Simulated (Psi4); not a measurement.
# CClF3 (SMILES FC(F)(F)Cl) at M06-L/def2-SVPD

What is the vertical ionisation energy of CClF3 at M06-L/def2-SVPD? 

The calculation is run with Psi4 1.11.

1 further run of the same task is left out (it didn't finish).

**The experiment to reproduce.**

From NIST CCCBDB, for the gas: dipole moment 0.5 D.

How close the calculation comes is told below.

## 1. The molecule

CClF3: 5 atoms, total charge 0, spin state singlet. SMILES: `FC(F)(F)Cl`. The shape is that of a PBE0-D4/def2-TZVP optimisation.

Bond lengths: F1–C2 1.322 Å, C2–F3 1.322 Å, C2–F4 1.322 Å, C2–Cl5 1.756 Å. Angles: F1–C2–F3 108.7°, F1–C2–F4 108.7°, F1–C2–Cl5 110.2°, F3–C2–F4 108.7°, F3–C2–Cl5 110.2°, F4–C2–Cl5 110.2°.

## 2. Energy and gradient at M06-L/def2-SVPD

Input file input.in:

```
memory 1600 mb

molecule system {
  0 1
  F
  C 1 r2
  F 2 r3 1 a3
  F 2 r4 1 a4 3 d4
  Cl 2 r5 1 a5 3 d5

  r2 = 1.321717
  r3 = 1.32177
  a3 = 108.70687
  r4 = 1.321754
  a4 = 108.70932
  d4 = -118.17671
  r5 = 1.755526
  a5 = 110.225
  d5 = 120.90719
  symmetry c1
  no_reorient
  no_com
}

set {
  basis                def2-SVPD
  reference            rks
  puream               true
  e_convergence        1e-09
  d_convergence        1e-08
  scf_type             pk
  dft_radial_points    99
  dft_spherical_points 590
}

E, wfn = gradient('m06-l', return_wfn=True)
oeprop(wfn, 'MAYER_INDICES', 'DIPOLE', 'LOWDIN_CHARGES')
```

Started as:

```sh
$ psi4 input.in input.out -n 1
```

input.out:

```text
[...]
  Running in c1 symmetry.
[...]
  Nuclear repulsion =  251.228641838567256
[...]
  Multiplicity = 1
[...]
  Nalpha       = 25
  Nbeta        = 25
[...]
    Number of basis functions: 116
[...]
   @RKS iter   1:  -797.33413086092469    8.09225e-02   4.41733e-03 ADIIS/DIIS
[...]
   @RKS iter  10:  -797.41339340914021   -5.45697e-12   9.25759e-09 DIIS
[...]
    Orbital Energies [Eh]
    ---------------------
    Doubly Occupied:
       1A   -101.189546     2A    -24.582416     3A    -24.582390
       4A    -24.582381     5A    -10.386248     6A     -9.456257
       7A     -7.170346     8A     -7.158131     9A     -7.158130
      10A     -1.325830    11A     -1.235693    12A     -1.235669
      13A     -0.864852    14A     -0.683089    15A     -0.601917
      16A     -0.601907    17A     -0.564820    18A     -0.466898
      19A     -0.466894    20A     -0.433245    21A     -0.433233
      22A     -0.406045    23A     -0.403281    24A     -0.327928
      25A     -0.327924
[...]
  @RKS Final Energy:  -797.41339340914021
   => Energetics <=
    Nuclear Repulsion Energy =            251.2286418385672562
    One-Electron Energy =               -1602.6141677860082382
    Two-Electron Energy =                 618.9623734562230766
    DFT Exchange-Correlation Energy =     -64.9902409179223071
    Empirical Dispersion Energy =           0.0000000000000000
    VV10 Nonlocal Energy =                  0.0000000000000000
    Total Energy =                       -797.4133934091402125
[...]
  -Total Gradient:
     Atom            X                  Y                   Z
    ------   -----------------  -----------------  -----------------
       1       -0.000041653443    -0.000132689382     0.003049658278
       2        0.002941780155     0.001785338231     0.001232588563
       3       -0.000162375604     0.002856813069    -0.001011552661
       4        0.002416158960    -0.001459432422    -0.001081706086
       5       -0.005103101787    -0.003065421013    -0.002193169791
[...]
 Multipole Moments:
 ------------------------------------------------------------------------------------
     Multipole            Electronic (a.u.)      Nuclear  (a.u.)        Total (a.u.)
 ------------------------------------------------------------------------------------
 L = 1.  Multiply by 2.5417464519 to convert [e a0] to [Debye]
 Dipole X            :         -0.6992382            0.7724542            0.0732159
 Dipole Y            :         -0.4185699            0.4624747            0.0439048
 Dipole Z            :         -0.3003607            0.3316778            0.0313171
 Magnitude           :                                                    0.0909339
[...]
```

Wall time 30 s (1 thread of Intel Xeon 6975P-C (Granite Rapids), shared host); peak memory 0.67 GiB.

## 3. The doublet cation, same level

Input file run.py:

```python
import numpy as np
from ase.calculators.psi4 import Psi4
from ase import Atoms

mol = Atoms(['F', 'C', 'F', 'F', 'Cl'], positions=[
    [0.213700, 0.019100, 1.326100],
    [-0.002200, -0.082500, 0.026100],
    [-1.249600, -0.474600, -0.167100],
    [0.811700, -0.999000, -0.468500],
    [0.276300, 1.463300, -0.758000],
])
calc = Psi4(atoms=mol, method='m06-l', basis='def2-SVPD', memory='1600MB', num_threads=1, charge=1, multiplicity=2, label='psi4-calc', reference='uks')
calc.psi4.set_options({'puream': True, 'e_convergence': 1e-09, 'd_convergence': 1e-08, 'scf_type': 'pk', 'dft_radial_points': 99, 'dft_spherical_points': 590, 'maxiter': 100})
mol.calc = calc

forces = mol.get_forces()
print(f'energy: {mol.get_potential_energy():.6f} eV')
print('forces / eV A^-1')
print(np.round(forces, 5))
```

Started as:

```sh
$ python run.py
```

psi4-calc.dat:

```text
[...]
  Running in c1 symmetry.
[...]
  Nuclear repulsion =  251.228625177234051
[...]
  Multiplicity = 2
[...]
  Nalpha       = 25
  Nbeta        = 24
[...]
    Number of basis functions: 116
[...]
   @UKS iter   1:  -796.82994559604765    5.85107e-01   4.62277e-03 DIIS/ADIIS
[...]
   @UKS iter  26:  -796.93650625471207   -1.93268e-12   1.70913e-09 DIIS
[...]
   @S^2 Observed:                7.532008656E-01
[...]
    Orbital Energies [Eh]
    ---------------------
    Alpha Occupied:
       1A   -101.584338     2A    -24.853253     3A    -24.831978
       4A    -24.831926     5A    -10.650600     6A     -9.842547
       7A     -7.561580     8A     -7.552289     9A     -7.540156
      10A     -1.577546    11A     -1.490556    12A     -1.479150
      13A     -1.215446    14A     -0.941570    15A     -0.854276
      16A     -0.850058    17A     -0.844656    18A     -0.727001
      19A     -0.714581    20A     -0.701275    21A     -0.686735
      22A     -0.684556    23A     -0.668093    24A     -0.649454
      25A     -0.643082
    Alpha Virtual:
[...]
  @UKS Final Energy:  -796.93650625471207
   => Energetics <=
    Nuclear Repulsion Energy =            251.2286251772340506
    One-Electron Energy =               -1588.1436508397468970
    Two-Electron Energy =                 604.5525760718448964
    DFT Exchange-Correlation Energy =     -64.5740566640441358
    Empirical Dispersion Energy =           0.0000000000000000
    VV10 Nonlocal Energy =                  0.0000000000000000
    Total Energy =                       -796.9365062547120715
[...]
 Multipole Moments:
 ------------------------------------------------------------------------------------
     Multipole            Electronic (a.u.)      Nuclear  (a.u.)        Total (a.u.)
 ------------------------------------------------------------------------------------
 L = 1.  Multiply by 2.5417464519 to convert [e a0] to [Debye]
 Dipole X            :          0.0003225            0.1522480            0.1525705
 Dipole Y            :          0.3508701            0.8448433            1.1957134
 Dipole Z            :         -0.1991034           -0.4285312           -0.6276346
 Magnitude           :                                                    1.3590193
[...]
  -Total Gradient:
     Atom            X                  Y                   Z
    ------   -----------------  -----------------  -----------------
       1       -0.000317364830    -0.012927672048     0.018451697402
       2        0.002784785710     0.080603987054    -0.044833716312
       3       -0.007606907310    -0.021016742727     0.009328818908
       4        0.004957827383    -0.021875140769     0.002964741763
       5        0.000158840410    -0.024700012948     0.014091191908
[...]
```

The script printed:

```text
energy: -21685.746909 eV
forces / eV A^-1
[[ 0.01632  0.66477 -0.94882]
 [-0.1432  -4.14482  2.30544]
 [ 0.39116  1.08072 -0.47971]
 [-0.25494  1.12486 -0.15245]
 [-0.00817  1.27013 -0.7246 ]]
```

Run time: 71 s. Hardware: 1 thread of Intel Xeon 6975P-C (Granite Rapids), shared host; peak memory 0.69 GiB.

## 4. Results

At M06-L/def2-SVPD:

| quantity | value |
| --- | --- |
| singlet CClF3: total energy | -797.41339 Eh |
| singlet CClF3: dipole moment | 0.23 D |
| singlet CClF3: HOMO energy | -8.92 eV |
| singlet CClF3: LUMO energy | -0.96 eV |
| singlet CClF3: HOMO–LUMO gap | 7.96 eV |
| singlet CClF3: largest force on an atom | 0.326 eV/Å |
| doublet cation: total energy | -796.93651 Eh |
| doublet cation: HOMO energy (highest over α and β) | -17.07 eV |
| doublet cation: LUMO energy (lowest over α and β) | -16.74 eV |
| doublet cation: ⟨S²⟩ | 0.753 |
| doublet cation: largest force on an atom | 4.745 eV/Å |
| vertical ionisation energy (to the doublet cation) | 12.977 eV |

What this shows: The vertical ionisation energy comes to 12.98 eV (299 kcal/mol). The largest force (singlet CClF3) is 0.33 eV/Å: the shape isn't a stationary point for this species at this level. −ε(HOMO) before ionisation, 8.92 eV, is 4.05 eV below this ionisation energy. At M06-L/def2-SVPD: Experiment gives 0.50 D for the dipole moment (NIST CCCBDB), so the computed value is 0.27 D (54 %) too low.
